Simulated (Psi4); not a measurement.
# CAM-B3LYP/cc-pVDZ run of C2H7N (SMILES CNC)

What is the energy change on altering one bond length of C2H7N at CAM-B3LYP/cc-pVDZ? 

The results are computed with Psi4 1.11.

1 further run of the same task is left out (set aside as unsound or not needed).

**Measured values to compare with.**

From NIST CCCBDB, for the gas: dipole moment 1.03 D.

The runs below are set against these values where they give the same quantity.

## 1. Starting point

The species is C2H7N (10 atoms), meant as a singlet with charge 0. SMILES: `CNC`. The shape is that of a PBE0-D4/def2-TZVP optimisation.

Bond lengths: C1–N2 1.445 Å, N2–C3 1.445 Å, C1–H4 1.092 Å, C1–H5 1.094 Å, C1–H6 1.104 Å, N2–H7 1.011 Å, C3–H8 1.094 Å, C3–H9 1.092 Å, C3–H10 1.104 Å. Some angles: C1–N2–C3 112.8°, C1–N2–H7 109.8°, C3–N2–H7 109.8°, N2–C1–H4 110.0°, N2–C1–H5 109.4°, N2–C1–H6 114.0°, N2–C3–H8 109.4°, N2–C3–H9 110.0°, N2–C3–H10 114.0°, H4–C1–H5 107.5°.

## 2. Energy and forces at CAM-B3LYP/cc-pVDZ

c2h7n.json

```json
{
 "schema_name": "qcschema_input",
 "schema_version": 1,
 "molecule": {
  "schema_name": "qcschema_molecule",
  "schema_version": 2,
  "symbols": ["C", "N", "C", "H", "H", "H", "H", "H", "H", "H"],
  "geometry": [-1.61892837, 0.76968545, -1.41502692, -0.86908504, -0.32956824, 0.96848464, 1.78730297, -0.95223299, 1.05541204, -3.61051073, 1.30485589, -1.34926445, -1.39972014, -0.63268031, -2.918682, -0.50720249, 2.4473843, -1.96323647, -1.30221027, 0.86341587, 2.39730656, 2.18886977, -2.44681739, -0.31577324, 2.28165532, -1.67373043, 2.92435118, 3.04945105, 0.64949887, 0.61642866],
  "molecular_charge": 0,
  "molecular_multiplicity": 1,
  "fix_symmetry": "c1",
  "fix_com": true,
  "fix_orientation": true
 },
 "driver": "gradient",
 "model": {
  "method": "cam-b3lyp",
  "basis": "cc-pVDZ"
 },
 "keywords": {
  "puream": true,
  "e_convergence": 1e-09,
  "d_convergence": 1e-08,
  "scf_type": "pk",
  "dft_radial_points": 99,
  "dft_spherical_points": 590,
  "scf_properties": ["MULLIKEN_CHARGES", "MAYER_INDICES", "QUADRUPOLE"]
 }
}
```

Run with:

```bash
$ psi4 --qcschema c2h7n.json -n 1 --memory 1600MB
```

stdout:

```text
[...]
  Running in c1 symmetry.
[...]
  Nuclear repulsion =   84.520059226604715
[...]
  Multiplicity = 1
[...]
  Nalpha       = 13
  Nbeta        = 13
[...]
    Number of basis functions: 77
[...]
   @RKS iter   1:  -134.87119676000538   -3.08371e-01   8.25648e-03 DIIS/ADIIS
[...]
   @RKS iter  11:  -135.08397592356712   -1.47793e-12   1.86169e-09 DIIS
[...]
    Orbital Energies [Eh]
    ---------------------
    Doubly Occupied:
       1A    -14.377012     2A    -10.269033     3A    -10.269016
       4A     -0.978462     5A     -0.775729     6A     -0.698507
       7A     -0.554725     8A     -0.507706     9A     -0.497966
      10A     -0.445869    11A     -0.423560    12A     -0.420859
      13A     -0.276155
[...]
  @RKS Final Energy:  -135.08397592356712
   => Energetics <=
    Nuclear Repulsion Energy =             84.5200592266047153
    One-Electron Energy =                -348.2969483119392180
    Two-Electron Energy =                 143.2952687557074682
    DFT Exchange-Correlation Energy =     -14.6023555939400982
    Empirical Dispersion Energy =           0.0000000000000000
    VV10 Nonlocal Energy =                  0.0000000000000000
    Total Energy =                       -135.0839759235671522
[...]
 Multipole Moments:
 ------------------------------------------------------------------------------------
     Multipole            Electronic (a.u.)      Nuclear  (a.u.)        Total (a.u.)
 ------------------------------------------------------------------------------------
 L = 1.  Multiply by 2.5417464519 to convert [e a0] to [Debye]
 Dipole X            :          4.4931406           -4.3730152            0.1201255
 Dipole Y            :          3.2052823           -2.8903361            0.3149462
 Dipole Z            :         -3.9589654            4.0128334            0.0538681
 Magnitude           :                                                    0.3413546
 L = 2.  Multiply by 1.3450342976 to convert [e a0^2] to [Debye ang]
 Quadrupole XX       :        -91.9879498           76.4237112          -15.5642386
 Quadrupole XY       :         27.8983101          -29.0683218           -1.1700117
[...]
  -Total Gradient:
     Atom            X                  Y                   Z
    ------   -----------------  -----------------  -----------------
       1       -0.001182209884     0.000779368840    -0.003764989511
       2        0.001319580153     0.005463648836     0.001991840966
       3        0.003635598589    -0.001675424876    -0.000351701223
       4        0.005373763967    -0.001505081096     0.000159505664
       5       -0.000487227796     0.003484317417     0.004369740908
       6       -0.002653306841    -0.004502566568     0.001961038616
       7        0.000972169059    -0.004196851640    -0.004258117087
       8       -0.001530226791     0.004029285515     0.003651158730
       9       -0.001627165187     0.002020352556    -0.004873311313
      10       -0.003821821842    -0.003897501115     0.001115688359
[...]
```

Wall time 23 s (1 thread of Intel Xeon 6975P-C (Granite Rapids), shared host); peak memory 0.96 GiB.

## 3. The distorted shape at the same level

calc.in

```
memory 1600 mb

molecule system {
  C     -2.25003454    -0.03122206    -1.19552389
  N     -1.50019121    -1.13047574     1.18798767
  C      1.15619680    -1.75314050     1.27491507
  H     -4.24161690     0.50394838    -1.12976143
  H     -2.03082631    -1.43358781    -2.69917897
  H     -1.13830866     1.64647680    -1.74373344
  H     -1.93331644     0.06250836     2.61680959
  H      1.55776361    -3.24772489    -0.09627021
  H      1.65054916    -2.47463793     3.14385421
  H      3.04945105     0.64949887     0.61642866
  units bohr
  symmetry c1
}

set {
  basis cc-pVDZ
  puream true
  e_convergence 1e-09
  d_convergence 1e-08
  scf_type pk
  dft_radial_points 99
  dft_spherical_points 590
}

result, w = gradient("cam-b3lyp", return_wfn=True)
oeprop(w, "MULLIKEN_CHARGES", "MAYER_INDICES", "DIPOLE", title="CAM-B3LYP")
```

Run with:

```bash
$ psi4 -i calc.in -o calc.out -n 1
```

calc.out (excerpt; [...] marks lines left out):

```text
[...]
  Running in c1 symmetry.
[...]
  Nuclear repulsion =   82.958144769355812
[...]
  Multiplicity = 1
[...]
  Nalpha       = 13
  Nbeta        = 13
[...]
    Number of basis functions: 77
[...]
   @RKS iter   1:  -134.78735088753658   -4.21836e-01   8.32344e-03 DIIS/ADIIS
[...]
   @RKS iter  11:  -135.01889676088038   -7.19069e-12   6.24037e-09 DIIS
[...]
  @RKS Final Energy:  -135.01889676088038
   => Energetics <=
    Nuclear Repulsion Energy =             82.9581447693558118
    One-Electron Energy =                -344.9484077494971643
    Two-Electron Energy =                 141.4670171488435813
    DFT Exchange-Correlation Energy =     -14.4956509295826308
    Empirical Dispersion Energy =           0.0000000000000000
    VV10 Nonlocal Energy =                  0.0000000000000000
    Total Energy =                       -135.0188967608803807
[...]
  -Total Gradient:
     Atom            X                  Y                   Z
    ------   -----------------  -----------------  -----------------
       1        0.003130489641     0.001513907104     0.000716870001
       2       -0.029355856902     0.000271961482     0.004588536127
       3       -0.009448909965    -0.047187874952     0.010069543493
       4        0.005540664275    -0.000867232885    -0.000169404326
       5       -0.000586279045     0.003081675267     0.003877885952
       6       -0.003722148433    -0.002865290389    -0.001007760805
       7        0.001468154793    -0.003058447900    -0.005466020303
       8       -0.006725017023    -0.005083671790     0.007672212106
       9       -0.006340097434    -0.006518768959    -0.004490632115
      10        0.046040025487     0.060713187282    -0.015792027571
[...]
 Multipole Moments:
[...]
  Mulliken Charges: (a.u.)
   Center  Symbol    Alpha    Beta     Spin     Total
       1     C     2.97849  2.97849  0.00000  0.04302
       2     N     3.59042  3.59042  0.00000 -0.18083
       3     C     3.00738  3.00738  0.00000 -0.01476
       4     H     0.49022  0.49022  0.00000  0.01956
       5     H     0.48565  0.48565  0.00000  0.02870
       6     H     0.49450  0.49450  0.00000  0.01100
       7     H     0.45541  0.45541  0.00000  0.08919
       8     H     0.47514  0.47514  0.00000  0.04971
       9     H     0.48168  0.48168  0.00000  0.03664
      10     H     0.54112  0.54112  0.00000 -0.08223
[...]
```

It took 25 s on 1 thread of Intel Xeon 6975P-C (Granite Rapids), shared host; peak memory 0.95 GiB.

## 4. Results

At CAM-B3LYP/cc-pVDZ:

```
                                                          quantity          value
                                         first shape: total energy  -135.08398 Eh
                                        first shape: dipole moment         0.87 D
                                          first shape: HOMO energy       -7.51 eV
                                          first shape: LUMO energy        2.87 eV
                                        first shape: HOMO–LUMO gap       10.38 eV
                             first shape: largest force on an atom     0.311 eV/Å
                                     distorted shape: total energy  -135.01890 Eh
                                    distorted shape: dipole moment         0.80 D
                                      distorted shape: HOMO energy       -7.70 eV
                                      distorted shape: LUMO energy        1.62 eV
                                    distorted shape: HOMO–LUMO gap        9.32 eV
                         distorted shape: largest force on an atom     4.001 eV/Å
energy change with the C3–H10 bond stretched from 1.104 to 1.656 Å       1.771 eV
```

**Reading.** With the C3–H10 bond stretched from 1.104 to 1.656 Å the energy rises by 1.77 eV (41 kcal/mol). The first shape isn't relaxed at this level, so the change isn't measured from a minimum. The largest force (first shape) is 0.31 eV/Å: the shape isn't a stationary point for this species at this level. Mulliken charges (first shape) run from -0.22 on N2 to +0.07 on H7; they depend strongly on the basis. The measured dipole moment is 1.03 D (NIST CCCBDB); the computed value is 0.16 D (16 %) too low. Mulliken charges (distorted shape) run from -0.18 on N2 to +0.09 on H7; they depend strongly on the basis.
